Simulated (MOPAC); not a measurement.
A run for MOPAC: PM3 on C2H2 (SMILES C#C).

```
PM3 1SCF PRECISE CHARGE=0 THREADS=1
C2H2

C     -0.05012647 1    -0.12267823 1     3.10197481 1
C     -0.08338719 1     0.02286964 1     4.29100430 1
H     -0.01883584 1    -0.24593801 1     2.03994958 1
H     -0.11398063 1     0.14773066 1     5.34559649 1
```

The log:

```
*******************************************************************************
 **                                                                           **
 **                              MOPAC v23.2.5                                **
 **                                                                           **
 *******************************************************************************
 ** MOPAC's Digital Object Identifier: https://doi.org/10.5281/zenodo.6511958 **
 **                                                                           **
 ** Please cite the open-source release paper for use of this MOPAC version:  **
 ** J. E. Moussa and J. J. P. Stewart (2026)                                  **
 ** MOPAC: An open-source semiempirical molecular orbital program             **
 ** J. Open Source Softw., 11(119), 8025, https://doi.org/10.21105/joss.08025 **
 *******************************************************************************

                              PM3 CALCULATION RESULTS

 *******************************************************************************
 *  PM3        - The PM3 Hamiltonian to be used
 *
 *
 *
 *                 CHARGE ON SYSTEM = 0
 *
 *
 *
 *  PRECISE    - TIGHTER CRITERIA TO BE USED
 *  1SCF       - DO 1 SCF AND THEN STOP
 *  THREADS=1  - MULTI-THREADING NOT USED
 *  T=         - A TIME OF 172800.0 SECONDS REQUESTED
 *  DUMP=N     - RESTART FILE WRITTEN EVERY 7200.0 SECONDS REQUESTED
 *******************************************************************************
PM3 1SCF PRECISE CHARGE=0 THREADS=1
 C2H2

   ATOM   CHEMICAL          X               Y               Z
  NUMBER   SYMBOL      (ANGSTROMS)     (ANGSTROMS)     (ANGSTROMS)

     1       C         -0.05012647  *  -0.12267823  *   3.10197481  *
     2       C         -0.08338719  *   0.02286964  *   4.29100430  *
     3       H         -0.01883584  *  -0.24593801  *   2.03994958  *
     4       H         -0.11398063  *   0.14773066  *   5.34559649  *



          CARTESIAN COORDINATES

    NO.       ATOM           X           Y           Z

     1         C         -0.0501     -0.1227      3.1020
     2         C         -0.0834      0.0229      4.2910
     3         H         -0.0188     -0.2459      2.0399
     4         H         -0.1140      0.1477      5.3456

  H: (PM3): J. J. P. STEWART, J. COMP. CHEM. 10, 209 (1989).
  C: (PM3): J. J. P. STEWART, J. COMP. CHEM. 10, 209 (1989).

           Empirical Formula: C2 H2  =     4 atoms



      MOLECULAR POINT GROUP   :   D*h


      RHF CALCULATION, NO. OF DOUBLY OCCUPIED LEVELS = 5


 -------------------------------------------------------------------------------
 PM3 1SCF PRECISE CHARGE=0 THREADS=1
 C2H2



     1SCF WAS SPECIFIED, SO BFGS WAS NOT USED
     SCF FIELD WAS ACHIEVED


                              PM3 CALCULATION
                                                       MOPAC v23.2.5 Linux




          FINAL HEAT OF FORMATION =         50.80198 KCAL/MOL =     212.55551 KJ/MOL


          COSMO AREA              =         66.94 SQUARE ANGSTROMS
          COSMO VOLUME            =         49.32 CUBIC ANGSTROMS

          IONIZATION POTENTIAL    =         11.536859 EV
          HOMO LUMO ENERGIES (EV) =        -11.537  1.965
          NO. OF FILLED LEVELS    =          5
          MOLECULAR WEIGHT        =         26.0378         POINT GROUP:  D*h

          MOLECULAR DIMENSIONS (Angstroms)

            Atom       Atom       Distance
            H     4    H     3     3.33036
            C     1    C     2     0.00404
            H     3    C     1     0.00006


          SCF CALCULATIONS        =          1





   ATOM   CHEMICAL          X               Y               Z
  NUMBER   SYMBOL      (ANGSTROMS)     (ANGSTROMS)     (ANGSTROMS)

     1       C         -0.05012647  *  -0.12267823  *   3.10197481  *
     2       C         -0.08338719  *   0.02286964  *   4.29100430  *
     3       H         -0.01883584  *  -0.24593801  *   2.03994958  *
     4       H         -0.11398063  *   0.14773066  *   5.34559649  *

                             CARTESIAN COORDINATES

   1    C       -0.050126470    -0.122678230     3.101974810
   2    C       -0.083387190     0.022869640     4.291004300
   3    H       -0.018835840    -0.245938010     2.039949580
   4    H       -0.113980630     0.147730660     5.345596490


           Empirical Formula: C2 H2  =     4 atoms



      MOLECULAR POINT GROUP   :   D*h


                  EIGENVALUES
 -31.32407 -19.56373 -16.53004 -11.53686 -11.53686   1.96496   1.96508   2.83983
   4.16478   6.56894


              NET ATOMIC CHARGES AND DIPOLE CONTRIBUTIONS

  ATOM NO.   TYPE          CHARGE      No. of ELECS.   s-Pop       p-Pop
    1          C          -0.194836        4.1948     1.22593     2.96891
    2          C          -0.193989        4.1940     1.22447     2.96952
    3          H           0.194974        0.8050     0.80503
    4          H           0.193852        0.8061     0.80615
 DIPOLE           X         Y         Z       TOTAL
 POINT-CHG.     0.001     0.001    -0.013     0.013
 HYBRID        -0.000     0.000     0.002     0.002
 SUM            0.001     0.001    -0.011     0.011


          ATOMIC ORBITAL ELECTRON POPULATIONS

     Atom    s        px        py        pz
    1  C   1.22593   0.99984   0.99933   0.96974
    2  C   1.22447   1.00013   0.99955   0.96984
    3  H   0.80503
    4  H   0.80615

 **********************
 *                    *
 * JOB ENDED NORMALLY *
 *                    *
 **********************




 == MOPAC DONE ==
```

The run finished.

Cost: about 0.020 core-seconds (a rough figure).
